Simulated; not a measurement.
**H2O+ (doublet): inputs that go wrong at a displaced geometry (v2)**

2 inputs are run for H2O+ (doublet) as typed; the log has to tell whether the result can be used and what must change.

Program: an electronic-structure code, Gaussian basis. Level of theory: the settings change from run to run. These are calculated values, not measurements.

## 1. What is computed

The geometry is a PBE0/def2-TZVP stationary point (not a proven minimum) with its atoms shifted at random (size 0.100 Å).

3 atoms, charge 1, spin multiplicity 2.

Atoms are counted from 1 here; the program's logs count them from 0.

Bond lengths: O1–H2 1.013 Å, O1–H3 0.997 Å. Angles: H2–O1–H3 109.0°.

## 2. Try 1

in.yaml

```yaml
crystal:
  periodic: [false, false, false]
  atoms:
    - {symbol: O, position_ang: [0.014162, -0.063730, -0.000840]}
    - {symbol: H, position_ang: [-0.150712, 0.522015, -0.810386]}
    - {symbol: H, position_ang: [-0.074091, 0.489591, 0.823714]}
basis:
  gaussian: {orbitals: def2-SVPD}
total_charge: 1
magnetization: {spin_polarized: false, initial_magnetization: 1}
correlation: {method: sc_nevpt2, electrons: outside_noble_gas, active_space: {window: {electrons: 3, orbitals: 3}, states: [{multiplicity: 2, irrep: Sigma, weights: [1]}]}}
```

Command:

```console
$ dft run in.yaml --threads 1 --pin off --events-out ev --progress --plain --max-ram 2393MiB
```

Log:

```text
Functional definition: HF
  name "HF"
  cite "Fock, Z. Phys. 61, 126 (1930) doi:10.1007/BF01340294"
  parent pbe
  exchange = exact_x
  correlation = 0
the irreps are read with x along [0.040, 0.009, 0.999], y along [0.217, -0.976, 0.000] and z along [0.975, 0.217, -0.041] of the geometry given
596 factors; integrals over basis functions are off by at most 2.1e-7 eV
mean field evaluation 1: about -2053.9871 eV, gradient 3.4e1 eV
mean field evaluation 2: about -2053.9891 eV, gradient 3.4e1 eV
mean field evaluation 4: about -2056.1605 eV, gradient 1.7e0 eV
mean field evaluation 8: about -2056.1703 eV, gradient 3.0e-4 eV
mean field -2056.17028573 eV, -75.5628642781 hartree, gradient 7.9e-7 eV, S^2 0.750000; 0 other end points of the search recorded, 0 dependent functions left out
reference -2056.17028573 eV, -75.5628642781 hartree; 5, 4 occupied and 34, 35 virtual orbitals, 596 factors
Error: the irrep Sigma is not accepted for these orbitals, which take A', A'', or 1 to 2
```

Run time: 0.18 s. Hardware: 1 thread of Arm Neoverse V1, shared host.

**Diagnosis.** The run stopped with an error. The symmetry label isn't in the molecule's group. Cure: name an irrep that the log lists.

## 3. Try 2

in.yaml

```yaml
crystal:
  periodic: [false, false, false]
  atoms:
    - {symbol: O, position_ang: [0.014162, -0.063730, -0.000840]}
    - {symbol: H, position_ang: [-0.150712, 0.522015, -0.810386]}
    - {symbol: H, position_ang: [-0.074091, 0.489591, 0.823714]}
basis:
  gaussian: {orbitals: "6-31G*"}
total_charge: 1
correlation: {method: fic_mrcisd_q, electrons: all, active_space: {window: {electrons: 3, orbitals: 3}}}
scf: {lower_state_search: off}
magnetization: {spin_polarized: true, initial_magnetization: 1}
```

Launched as before.

Log:

```text
Error: invalid value for `correlation.active_space`: it starts from restricted Hartree–Fock orbitals; set hamiltonian.xc: hf without magnetization.spin_polarized
```

Run time: 0.03 s. Hardware: 1 thread of Arm Neoverse V1, shared host.

Diagnosis: The run was refused. An active space is asked on unrestricted orbitals. Cure: drop spin_polarized: true.

## 4. How the runs ended

| try | level | ended | cause | time |
| --- | --- | --- | --- | --- |
| 1 | NEVPT2(3,3)/def2-SVPD | stopped by an error | the symmetry label isn't in the molecule's group | 0.18 s |
| 2 | MRCISD+Q(3,3)/6-31G* | refused | an active space is asked on unrestricted orbitals | 0.03 s |

1 stopped by an error, 1 refused.
